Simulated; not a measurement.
# The cluster Au₂Cl₂+ (doublet): single points with varied inputs

How do the results and run time of the cluster Au₂Cl₂+ (doublet) respond when the settings are drawn wide?

Computed with an electronic-structure code, Gaussian basis. Level: the settings change from run to run.

## 1. The molecule

The structure was relaxed beforehand with PBE0-D4/def2-SVP. Au takes a core potential in def2 sets; no spin-orbit term is included.

4 atoms, charge 1, spin multiplicity 2.

Atoms are counted from 1 here; the program's logs count them from 0.

Bond lengths: Au1–Cl3 2.355 Å, Au2–Cl3 2.321 Å, Au2–Cl4 2.229 Å. Angles: Cl3–Au2–Cl4 177.9°, Au1–Cl3–Au2 109.3°.

## 2. rPW86-PBE/def2-mTZVPP

Options: a grid of angular degree 47, D3(BJ) with three-body dispersion.

The input, in.yaml:

```yaml
crystal:
  periodic: [false, false, false]
  atoms:
    - {symbol: Au, position_ang: [2.821958, -0.407264, 0.088115]}
    - {symbol: Au, position_ang: [-0.945441, 0.160006, -0.061952]}
    - {symbol: Cl, position_ang: [0.759481, -0.876652, 1.123500]}
    - {symbol: Cl, position_ang: [-2.635998, 1.123910, -1.149662]}
basis:
  gaussian: {orbitals: def2-mTZVPP, final_grid: {core_spheres: 20, valence_spheres: 16, degree: 47}}
total_charge: 1
magnetization: {spin_polarized: true, initial_magnetization: 1}
hamiltonian: {xc: {name: rPW86-PBE}, dispersion: d3bjatm}
```

The run is started by

```sh
$ dft run in.yaml --threads 4 --pin off --events-out ev --progress --plain --max-ram 3916MiB
```

The program printed:

```text
Functional definition: rPW86-PBE
  name "rPW86-PBE"
  cite "Murray, Lee & Langreth, J. Chem. Theory Comput. 5, 2754 (2009) doi:10.1021/ct900365q"
  cite "Perdew, Burke & Ernzerhof, Phys. Rev. Lett. 77, 3865 (1996) doi:10.1103/PhysRevLett.77.3865"
  parent pbe
  exchange = rpw86_x
  correlation = pbe_c
1176 factors; their error is unknown
mean field evaluation 1: about -32451.6985 eV, gradient 3.7e1 eV
mean field evaluation 2: about -32414.0755 eV, gradient 1.0e2 eV
mean field evaluation 4: about -32452.6250 eV, gradient 2.3e1 eV
mean field evaluation 8: about -32456.7683 eV, gradient 8.4e-1 eV
mean field evaluation 16: about -32456.7651 eV, gradient 1.3e-3 eV
mean field evaluation 32: about -32455.0025 eV, gradient 1.1e1 eV
mean field evaluation 64: about -32453.6546 eV, gradient 5.6e0 eV
mean field evaluation 96: about -32456.6245 eV, gradient 1.1e-2 eV
mean field -32456.76505325 eV, -1192.7641157216 hartree, gradient 6.1e-6 eV, S^2 0.751563; 8 other end points of the search recorded, 0 dependent functions left out
reference -32456.76517366 eV, -1192.7641201465 hartree; 36, 35 occupied and 90, 91 virtual orbitals, 1176 factors
Total energy: -32456.91500143 eV, -1192.7696262154 hartree
```

It took 15 s on 4 threads of Arm Neoverse V2, shared host.

⟨S²⟩ 0.752.

## 3. SVWN5/def2-mTZVP

Options: charge 0, multiplicity 1, atoms shaken by 0.03 Å.

The input, in.yaml:

```yaml
crystal:
  periodic: [false, false, false]
  atoms:
    - {symbol: Au, position_ang: [2.830761, -0.419747, 0.126916]}
    - {symbol: Au, position_ang: [-0.909277, 0.167956, -0.040486]}
    - {symbol: Cl, position_ang: [0.769107, -0.836535, 1.077815]}
    - {symbol: Cl, position_ang: [-2.640846, 1.122050, -1.102394]}
basis:
  gaussian: {orbitals: def2-mTZVP}
hamiltonian: {xc: {name: SVWN5}}
scf: {omitted_lower_state_checks: [starts]}
output: {forces: true}
```

Launched as before.

The program printed (excerpt; [...] marks lines left out):

```text
Functional definition: SVWN5
  name "SVWN5"
  cite "Dirac, Proc. Camb. Phil. Soc. 26, 376 (1930) doi:10.1017/S0305004100016108"
  cite "Slater, Phys. Rev. 81, 385 (1951) doi:10.1103/PhysRev.81.385"
  cite "Vosko, Wilk & Nusair, Can. J. Phys. 58, 1200 (1980) doi:10.1139/p80-159"
[...]
1110 factors; their error is unknown
[...]
mean field -32343.89413218 eV, -1188.6161858789 hartree, gradient 7.4e-6 eV, S^2 0.000000; 0 other end points of the search recorded, 0 dependent functions left out
[...]
reference -32343.89417553 eV, -1188.6161874717 hartree; 36, 36 occupied and 80, 80 virtual orbitals, 1110 factors
Total energy: -32343.89417553 eV, -1188.6161874717 hartree
Atom 0 at     2.830761    -0.419747     0.126916 Å, force    -0.331168    -0.009849     0.073508 eV/Å
Atom 1 at    -0.909277     0.167956    -0.040486 Å, force    -0.280504     0.301666    -0.403262 eV/Å
Atom 2 at     0.769107    -0.836535     1.077815 Å, force     0.350520    -0.110490     0.104195 eV/Å
Atom 3 at    -2.640846     1.122050    -1.102394 Å, force     0.261152    -0.181326     0.225560 eV/Å
Dipole moment:     1.265742    -0.291174     0.191123 e Å
Checks for a lower state left out: starts
```

It took 0.7 s on 4 threads of Arm Neoverse V2, shared host.

Largest force 0.576 eV/Å, dipole 6.31 D.

## 4. r2SCANh/def2-mTZVP

Options: the search for lower states set to light.

The input, in.yaml:

```yaml
crystal:
  periodic: [false, false, false]
  atoms:
    - {symbol: Au, position_ang: [2.821958, -0.407264, 0.088115]}
    - {symbol: Au, position_ang: [-0.945441, 0.160006, -0.061952]}
    - {symbol: Cl, position_ang: [0.759481, -0.876652, 1.123500]}
    - {symbol: Cl, position_ang: [-2.635998, 1.123910, -1.149662]}
basis:
  gaussian: {orbitals: def2-mTZVP}
total_charge: 1
magnetization: {spin_polarized: true, initial_magnetization: 1}
hamiltonian: {xc: {name: r2SCANh}}
scf: {lower_state_search: light}
output: {forces: true}
```

Same command.

The program printed (excerpt; [...] marks lines left out):

```text
Functional definition: r2SCANh
  name "r2SCANh"
  cite "Bursch, Neugebauer, Ehlert & Grimme, J. Chem. Phys. 156, 134105 (2022) doi:10.1063/5.0086040"
  cite "Furness, Kaplan, Ning, Perdew & Sun, J. Phys. Chem. Lett. 11, 8208 (2020) doi:10.1021/acs.jpclett.0c02405"
  cite "Furness, Kaplan, Ning, Perdew & Sun, J. Phys. Chem. Lett. 11, 9248 (2020) doi:10.1021/acs.jpclett.0c03077"
  parent r2scan
[...]
1228 factors; integrals over basis functions are off by at most 3.1e-4 eV
[...]
mean field -32425.42636126 eV, -1191.6124400331 hartree, gradient 6.5e-7 eV, S^2 0.753827; 8 other end points of the search recorded, 0 dependent functions left out
[...]
reference -32425.42637886 eV, -1191.6124406796 hartree; 36, 35 occupied and 80, 81 virtual orbitals, 1228 factors
Total energy: -32425.42637886 eV, -1191.6124406796 hartree
Atom 0 at     2.821958    -0.407264     0.088115 Å, force    -0.281700    -0.050401     0.121811 eV/Å
Atom 1 at    -0.945441     0.160006    -0.061952 Å, force     0.054974    -0.011677     0.005346 eV/Å
Atom 2 at     0.759481    -0.876652     1.123500 Å, force     0.096367     0.141476    -0.219027 eV/Å
Atom 3 at    -2.635998     1.123910    -1.149662 Å, force     0.130358    -0.079398     0.091870 eV/Å
Dipole moment:     0.452197     0.078289    -0.191705 e Å
```

Wall time 28 s (4 threads of Arm Neoverse V2, shared host); peak memory 0.68 GiB.

Largest force 0.311 eV/Å, ⟨S²⟩ 0.754.

## 5. wB97X/def2-mTZVP

This run has relativity set to none.

in.yaml: that of step 4 with these lines changed.

```diff
@@ -11,4 +11,4 @@
 magnetization: {spin_polarized: true, initial_magnetization: 1}
-hamiltonian: {xc: {name: r2SCANh}}
-scf: {lower_state_search: light}
+hamiltonian: {xc: {name: wB97X}, pseudopotentials: {relativity: none}}
+scf: {omitted_lower_state_checks: [starts]}
 output: {forces: true}
```

Same command.

The program printed (excerpt; [...] marks lines left out):

```text
Functional definition: wB97X
  name "wB97X"
  cite "Chai & Head-Gordon, J. Chem. Phys. 128, 084106 (2008) doi:10.1063/1.2834918"
  cite "Becke, J. Chem. Phys. 107, 8554 (1997) doi:10.1063/1.475007"
[...]
  # The coefficients of nought are those of the uniform gas.
[...]
      + exact_x_lr(omega)
[...]
      + integral(e_c_pw_opposite_spin*poly(b97_u_opposite, 1, cos1, cos2, cos3, cos4))
[...]
1228 factors; integrals over basis functions are off by at most 3.1e-4 eV
297 factors; integrals over basis functions are off by at most 2.1e-5 eV
[...]
mean field -32426.59720878 eV, -1191.6554678856 hartree, gradient 1.5e-6 eV, S^2 0.755107; 0 other end points of the search recorded, 0 dependent functions left out
[...]
reference -32426.59716918 eV, -1191.6554664304 hartree; 36, 35 occupied and 80, 81 virtual orbitals, 1228 factors
Total energy: -32426.59716918 eV, -1191.6554664304 hartree
Atom 0 at     2.821958    -0.407264     0.088115 Å, force     0.058857     0.005974    -0.018885 eV/Å
Atom 1 at    -0.945441     0.160006    -0.061952 Å, force    -0.052524     0.024152    -0.026823 eV/Å
Atom 2 at     0.759481    -0.876652     1.123500 Å, force     0.028466    -0.050030     0.067398 eV/Å
Atom 3 at    -2.635998     1.123910    -1.149662 Å, force    -0.034799     0.019904    -0.021690 eV/Å
Dipole moment:     0.344310     0.185638    -0.326663 e Å
Checks for a lower state left out: starts
```

Wall time 22 s (4 threads of Arm Neoverse V2, shared host); peak memory 0.69 GiB.

Largest force 0.089 eV/Å, ⟨S²⟩ 0.755.

## 6. The runs in one table

```tsv
level	charge	multiplicity	geometry	functions	energy (eV)	time
rPW86-PBE/def2-mTZVPP	1	2	relaxed	126	-32456.915	15 s
SVWN5/def2-mTZVP	0	1	shaken	116	-32343.894	0.7 s
r2SCANh/def2-mTZVP	1	2	relaxed	116	-32425.426	28 s
wB97X/def2-mTZVP	1	2	relaxed	116	-32426.597	22 s
```

## 7. What came out

| quantity | value |
| --- | --- |
| runs | 4 |
| quickest | SVWN5/def2-mTZVP, 0.7 s |
| slowest | r2SCANh/def2-mTZVP, 28 s |
| spread of total energies, same state and geometry | 31.5 eV |

What this shows: Run time spans a factor of 39, from SVWN5/def2-mTZVP to r2SCANh/def2-mTZVP. The jobs differ in tasks and options as well as level. Total energies at one charge and spin differ by 31 eV between levels, so only differences within one level mean anything. At the PBE0-D4/def2-SVP geometry and in the same state, the sound runs without point charges leave forces up to 0.31 eV/Å (r2SCANh/def2-mTZVP).
